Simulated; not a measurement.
# AlSiH (triplet): correlated methods under varied settings at scale of all distances = 1.000

Aim: run AlSiH (triplet) at one geometry under a spread of methods and options, and see what each costs and gives.

Program: an electronic-structure code, Gaussian basis. Level of theory: the settings change from run to run. These are calculated values, not measurements.

14 further runs of the same task are left out: 11 that didn't finish, 3 set aside as unsound or not needed.

### 1 The system

The geometry derives from a PBE0/def2-TZVP stationary point (not a proven minimum). All distances are scaled together.

3 atoms, charge 0, spin multiplicity 3.

Atoms are counted from 1 here; the program's logs count them from 0.

Bond lengths: Si1–Al2 2.390 Å, Si1–H3 1.598 Å. Angles: Al2–Si1–H3 57.3°.

### 2 BCCD on UHF/def2-SVP

in.yaml

```yaml
crystal:
  periodic: [false, false, false]
  atoms:
    - {symbol: Si, position_ang: [0.000000, -0.035961, 1.165412]}
    - {symbol: Al, position_ang: [0.000000, -0.011793, -1.224879]}
    - {symbol: H, position_ang: [0.000000, 1.317723, 0.315431]}
basis:
  gaussian: {orbitals: def2-SVP}
magnetization: {spin_polarized: true, initial_magnetization: 2}
correlation: {method: bccd, electrons: valence}
scf: {omitted_lower_state_checks: [cluster_reference]}
output: {forces: true}
```

Run with:

```
dft run in.yaml --threads 1 --pin off --events-out ev --progress --plain --max-ram 2393MiB
```

Standard output, cut to the lines that bear on the results:

```text
Functional definition: HF
  name "HF"
  cite "Fock, Z. Phys. 61, 126 (1930) doi:10.1007/BF01340294"
  parent pbe
[...]
377 factors; integrals over basis functions are off by at most 1.2e-3 eV
[...]
mean field -14454.15095376 eV, -531.1802501754 hartree, gradient 7.5e-6 eV, S^2 2.078071; 2 other end points of the search recorded, 0 dependent functions left out
10 core orbitals not correlated: weight in the atoms' cores, before any rotation towards them, 1.000 or more for the frozen orbitals, at most 0.000 for the correlated occupied ones
reference -14454.15095376 eV, -531.1802501754 hartree; 5, 3 occupied and 26, 28 virtual orbitals, 377 factors
second order -3.14516372 eV of doubles, -0.00000000 eV of singles
cycle   1  -3.76109045 eV  change   -6.2e-1 eV  update   8.8e-2
[...]
cycle  17  -4.06243849 eV  change   -2.2e-8 eV  update   4.7e-7
[...]
Total energy: -14458.21339225 eV, -531.3295420362 hartree
Atom 0 at     0.000000    -0.035961     1.165412 Å, force     0.000000     0.025604     0.118768 eV/Å
Atom 1 at     0.000000    -0.011793    -1.224879 Å, force    -0.000000     0.039575    -0.091445 eV/Å
Atom 2 at     0.000000     1.317723     0.315431 Å, force     0.000000    -0.065180    -0.027323 eV/Å
Dipole moment:     0.000000     0.014911    -0.250714 e Å
Checks for a lower state left out: cluster_reference
```

It took 1.8 s on 1 thread of Arm Neoverse V1, shared host.

From the report: ⟨S²⟩ of the determinant 2.078 (pure triplet: 2.00); correlation -4.0624 eV; largest double amplitude 0.08.

### 3 HF/cc-pVDZ

in.yaml

```yaml
crystal:
  periodic: [false, false, false]
  atoms:
    - {symbol: Si, position_ang: [0.000000, -0.035961, 1.165412]}
    - {symbol: Al, position_ang: [0.000000, -0.011793, -1.224879]}
    - {symbol: H, position_ang: [0.000000, 1.317723, 0.315431]}
basis:
  gaussian: {orbitals: cc-pVDZ}
magnetization: {spin_polarized: false, initial_magnetization: 2}
hamiltonian: {xc: hf}
output: {orbitals: {seedname: orbitals}}
```

The command is unchanged.

Standard output:

```text
Functional definition: HF
  name "HF"
  cite "Fock, Z. Phys. 61, 126 (1930) doi:10.1007/BF01340294"
  parent pbe
  exchange = exact_x
  correlation = 0
411 factors; integrals over basis functions are off by at most 9.5e-4 eV
mean field evaluation 1: about -14458.3465 eV, gradient 6.1e0 eV
mean field evaluation 2: about -14458.3506 eV, gradient 6.1e0 eV
mean field evaluation 4: about -14458.7187 eV, gradient 1.4e0 eV
mean field evaluation 8: about -14458.7478 eV, gradient 1.1e-2 eV
mean field -14458.74784451 eV, -531.3491827944 hartree, gradient 5.2e-5 eV, S^2 2.000000; 0 other end points of the search recorded, 0 dependent functions left out
reference -14458.74784451 eV, -531.3491827944 hartree; 15, 13 occupied and 26, 28 virtual orbitals, 411 factors
Total energy: -14458.74784451 eV, -531.3491827944 hartree
```

Run time: 0.36 s. Hardware: 1 thread of Arm Neoverse V1, shared host.

### 4 CCSD(T) on UHF/cc-pVDZ

Changes to in.yaml since step 3:

```diff
@@ -8,4 +8,4 @@
   gaussian: {orbitals: cc-pVDZ}
-magnetization: {spin_polarized: false, initial_magnetization: 2}
-hamiltonian: {xc: hf}
-output: {orbitals: {seedname: orbitals}}
+magnetization: {spin_polarized: true, initial_magnetization: 2}
+correlation: {method: ccsd_t, electrons: valence}
+scf: {omitted_lower_state_checks: [cluster_reference]}
```

Same command.

Standard output, cut to the lines that bear on the results:

```text
Functional definition: HF
  name "HF"
  cite "Fock, Z. Phys. 61, 126 (1930) doi:10.1007/BF01340294"
  parent pbe
[...]
411 factors; integrals over basis functions are off by at most 9.5e-4 eV
[...]
mean field -14458.97202145 eV, -531.3574211449 hartree, gradient 1.6e-6 eV, S^2 2.078430; 2 other end points of the search recorded, 0 dependent functions left out
10 core orbitals not correlated: weight in the atoms' cores, before any rotation towards them, 1.000 or more for the frozen orbitals, at most 0.000 for the correlated occupied ones
reference -14458.97202145 eV, -531.3574211449 hartree; 5, 3 occupied and 26, 28 virtual orbitals, 411 factors
second order -3.20739170 eV of doubles, -0.00000000 eV of singles
cycle   1  -3.81955370 eV  change   -6.1e-1 eV  update   8.9e-2
[...]
cycle  14  -4.16353012 eV  change   -1.3e-6 eV  update   2.2e-6
perturbative correction -0.17573529 eV, -0.0064581528 hartree
Total energy: -14463.31128685 eV, -531.5168862074 hartree
Checks for a lower state left out: cluster_reference
```

It took 0.75 s on 1 thread of Arm Neoverse V1, shared host.

From the report: ⟨S²⟩ of the determinant 2.078 (pure triplet: 2.00); correlation -4.3393 eV; T1 0.037; largest double amplitude 0.08.

### 5 HF/6-31G

in.yaml

```yaml
crystal:
  periodic: [false, false, false]
  atoms:
    - {symbol: Si, position_ang: [0.000000, -0.035961, 1.165412]}
    - {symbol: Al, position_ang: [0.000000, -0.011793, -1.224879]}
    - {symbol: H, position_ang: [0.000000, 1.317723, 0.315431]}
basis:
  gaussian: {orbitals: 6-31G, fitting: {mean_field: def2-universal-jkfit}}
magnetization: {spin_polarized: true, initial_magnetization: 2}
hamiltonian: {xc: hf}
scf: {lower_state_search: full}
output: {forces: true, orbitals: {seedname: orbitals}}
```

Launched as before.

Standard output, cut to the lines that bear on the results:

```text
Functional definition: HF
  name "HF"
  cite "Fock, Z. Phys. 61, 126 (1930) doi:10.1007/BF01340294"
  parent pbe
[...]
274 factors; integrals over basis functions are off by at most 8.9e-2 eV
[...]
mean field -14457.06833409 eV, -531.2874619249 hartree, gradient 2.6e-5 eV, S^2 2.047114; 8 other end points of the search recorded, 0 dependent functions left out
[...]
reference -14457.06833409 eV, -531.2874619249 hartree; 15, 13 occupied and 13, 15 virtual orbitals, 274 factors
Total energy: -14457.06833409 eV, -531.2874619249 hartree
Atom 0 at     0.000000    -0.035961     1.165412 Å, force    -0.000000    -0.303632     1.379038 eV/Å
Atom 1 at     0.000000    -0.011793    -1.224879 Å, force     0.000000    -0.160872    -1.396367 eV/Å
Atom 2 at     0.000000     1.317723     0.315431 Å, force     0.000000     0.464504     0.017329 eV/Å
Dipole moment:     0.000000     0.001596    -0.406137 e Å
```

It took 0.6 s on 1 thread of Arm Neoverse V1, shared host.

From the report: ⟨S²⟩ of the determinant 2.047 (pure triplet: 2.00).

### 6 BCCD on UHF/STO-3G

in.yaml

```yaml
crystal:
  periodic: [false, false, false]
  atoms:
    - {symbol: Si, position_ang: [0.000000, -0.035961, 1.165412]}
    - {symbol: Al, position_ang: [0.000000, -0.011793, -1.224879]}
    - {symbol: H, position_ang: [0.000000, 1.317723, 0.315431]}
basis:
  gaussian: {orbitals: STO-3G, point_charges: [{charge: -1.00, position_ang: [4.742, 0.530, 0.404]}]}
magnetization: {spin_polarized: true, initial_magnetization: 2}
correlation: {method: bccd, electrons: outside_noble_gas}
accuracy: high
scf: {lower_state_search: off}
```

Launched as before.

Standard output, cut to the lines that bear on the results:

```text
Functional definition: HF
  name "HF"
  cite "Fock, Z. Phys. 61, 126 (1930) doi:10.1007/BF01340294"
  parent pbe
[...]
320 factors; integrals over basis functions are off by at most 6.9e-9 eV
[...]
mean field -14286.85852133 eV, -525.0323666783 hartree, gradient 5.7e-8 eV, S^2 2.032584; 0 other end points of the search recorded, 0 dependent functions left out
10 core orbitals not correlated: weight in the atoms' cores, before any rotation towards them, 1.000 or more for the frozen orbitals, at most 0.000 for the correlated occupied ones
reference -14286.85852133 eV, -525.0323666783 hartree; 5, 3 occupied and 4, 6 virtual orbitals, 320 factors
second order -1.22580825 eV of doubles, -0.00000000 eV of singles
cycle   1  -1.60437980 eV  change   -3.8e-1 eV  update   7.7e-2
[...]
cycle  26  -1.88041166 eV  change  -1.2e-10 eV  update  9.4e-10
Total energy: -14288.73893299 eV, -525.1014705322 hartree
Checks for a lower state left out: stability, starts, cluster_reference, orbital_swaps, neighbouring_geometries, increment
```

Run time: 0.24 s. Hardware: 1 thread of Arm Neoverse V1, shared host.

From the report: ⟨S²⟩ of the determinant 2.033 (pure triplet: 2.00); correlation -1.8804 eV; largest double amplitude 0.07.

### 7 CCSD/cc-pVDZ

in.yaml

```yaml
crystal:
  periodic: [false, false, false]
  atoms:
    - {symbol: Si, position_ang: [0.000000, -0.035961, 1.165412]}
    - {symbol: Al, position_ang: [0.000000, -0.011793, -1.224879]}
    - {symbol: H, position_ang: [0.000000, 1.317723, 0.315431]}
basis:
  gaussian: {orbitals: cc-pVDZ}
magnetization: {spin_polarized: false, initial_magnetization: 2}
hamiltonian: {xc: {name: r2SCAN}}
correlation: {method: ccsd, electrons: outside_noble_gas}
scf: {lower_state_search: light}
output: {forces: true}
```

Same command.

Standard output, cut to the lines that bear on the results:

```text
Functional definition: r2SCAN
  name "r2SCAN"
  cite "Furness, Kaplan, Ning, Perdew & Sun, J. Phys. Chem. Lett. 11, 8208 (2020) doi:10.1021/acs.jpclett.0c02405"
  cite "Furness, Kaplan, Ning, Perdew & Sun, J. Phys. Chem. Lett. 11, 9248 (2020) doi:10.1021/acs.jpclett.0c03077"
  parent r2scan
[...]
411 factors; integrals over basis functions are off by at most 9.5e-4 eV
[...]
mean field -14486.57247059 eV, -532.3717189426 hartree, gradient 2.6e-6 eV, S^2 2.000000; 0 other end points of the search recorded, 0 dependent functions left out
[...]
10 core orbitals not correlated: weight in the atoms' cores, before any rotation towards them, 1.000 or more for the frozen orbitals, at most 0.000 for the correlated occupied ones
reference -14458.48355107 eV, -531.3394701898 hartree; 5, 3 occupied and 26, 28 virtual orbitals, 411 factors
second order -3.66487636 eV of doubles, -0.21508796 eV of singles
cycle   1  -4.32589368 eV  change   -4.4e-1 eV  update   7.4e-2
[...]
cycle  14  -4.56164131 eV  change   -1.6e-8 eV  update   1.1e-6
[...]
Total energy: -14463.04519238 eV, -531.5071074159 hartree
Atom 0 at     0.000000    -0.035961     1.165412 Å, force    -0.000000    -0.075319     0.513081 eV/Å
Atom 1 at     0.000000    -0.011793    -1.224879 Å, force    -0.000000    -0.016341    -0.493187 eV/Å
Atom 2 at     0.000000     1.317723     0.315431 Å, force     0.000000     0.091660    -0.019894 eV/Å
Dipole moment:     0.000000     0.016144    -0.239334 e Å
```

Wall time 7.5 s (1 thread of Arm Neoverse V1, shared host).

From the report: correlation -4.5616 eV; T1 0.028; largest double amplitude 0.08. The orbitals are Kohn-Sham ones, so correlation energy and T1 don't compare with those on Hartree-Fock orbitals.

### 8 All runs side by side

Where basis and cores are those of an earlier UCCSDT(Q)/cc-pVDZ run (-14463.3681 eV), and the state is the same kind, the miss against it is given.

```csv
level,correlated,functions,energy (eV),from UCCSDT(Q) (meV),time
BCCD on UHF/def2-SVP,valence,41,-14458.2134,,1.8 s
HF/cc-pVDZ,,41,-14458.7478,4620.3,0.36 s
CCSD(T) on UHF/cc-pVDZ,valence,41,-14463.3113,56.8,0.75 s
HF/6-31G,,28,-14457.0683,,0.6 s
BCCD on UHF/STO-3G (beside a point charge),outside noble gas,19,-14288.7389,,0.24 s
CCSD/cc-pVDZ (on r2SCAN orbitals),outside noble gas,41,-14463.0452,322.9,7.5 s
```

### 9 What came out

| quantity | value |
| --- | --- |
| runs | 6 |
| quickest | BCCD on UHF/STO-3G (beside a point charge), 0.24 s |
| slowest | CCSD/cc-pVDZ (on r2SCAN orbitals), 7.5 s |

**Reading.** Total energies in different bases, with other cores or another treatment of relativity can't be set against each other. CCSD/cc-pVDZ (on r2SCAN orbitals) took 31 times as long as BCCD on UHF/STO-3G (beside a point charge); the jobs differ in more than the method. Among the correlated runs with a miss given, it spans +57 to +323 meV. Hartree-Fock, CASSCF and CASCI lack dynamic correlation by design. Cores frozen from Kohn-Sham orbitals shift the total energy.
